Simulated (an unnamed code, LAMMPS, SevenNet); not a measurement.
**Rock-salt KF, bulk modulus B0**

Reference value: 34.2 GPa (measured, 4 K, zero-point motion not removed; as tabulated in Doll and Stoll (1997), arXiv:cond-mat/9707218).

```
level (code)                                                     value (GPa)  cell (Å³/atom)
---------------------------------------------------------------  -----------  --------------
ionic model catlow1977 (shell model, LAMMPS)                            38.1           18.00
ionic model joung2008 (rigid ions, set for SPC/E water, LAMMPS)         50.2           20.29
SevenNet-l3i5                                                           29.9           19.86
LDA (unnamed code)                                                            43.7           17.20
PBE (unnamed code)                                                               …           19.91
PBEsol (unnamed code)                                                            …           18.68
r²SCAN (unnamed code)                                                            …           18.80
B3LYP (VWN-RPA form) (unnamed code)                                           31.2           19.64
HSE06 (unnamed code)                                                          31.6           19.36
PBE0 (unnamed code)                                                           31.5           19.32
Hartree–Fock (unnamed code)                                                   30.5           20.11
```

Question: What belongs in the gaps?

Answer: 
- PBE (unnamed code), value (GPa): 29.0
- PBEsol (unnamed code), value (GPa): 33.1
- r²SCAN (unnamed code), value (GPa): 35.2

Differences against the reference: ionic model catlow1977 +11.4 %, ionic model joung2008 +47 %, SevenNet-l3i5 -12.6 %, LDA +28 %, PBE -15.2 %, PBEsol -3.2 %, r²SCAN +2.9 %, B3LYP (VWN-RPA form) -8.8 %, HSE06 -7.6 %, PBE0 -7.9 %, Hartree–Fock -10.8 %.

Once the reference is moved by up to 5.3 % (a margin picked here for doubts on the reference and the settings, and for temperature and zero-point motion) and values within 1.7 % count as equal, the nearest can be r²SCAN (+2.9 %), PBEsol (-3.2 %), HSE06 (-7.6 %), PBE0 (-7.9 %) or B3LYP (VWN-RPA form) (-8.8 %). Of all the levels shown, ionic model joung2008 (+47 %) misses by most.

Published values of wave-function and many-body methods: 34.8 GPa (published incremental CCSD(T) value, static lattice; Doll and Stoll (1997), arXiv:cond-mat/9707218).

The measured value isn't corrected to a static lattice, so vibrations enter the comparison.  Each level is taken at its own relaxed cell. Cutoffs and k meshes differ between the levels. The unnamed code's density-functional and Hartree–Fock values are scalar-relativistic unless marked +SOC, with PAW data made under PBE.

Empirical potentials (ionic model catlow1977, ionic model joung2008) are fitted to chosen data: where that held the value shown, agreement is built in, and what lay outside the fit can be far off. Machine-learned potentials (SevenNet-l3i5) are trained on DFT data: a solid inside that data is no test of them.

Differences are worked out from the printed values.
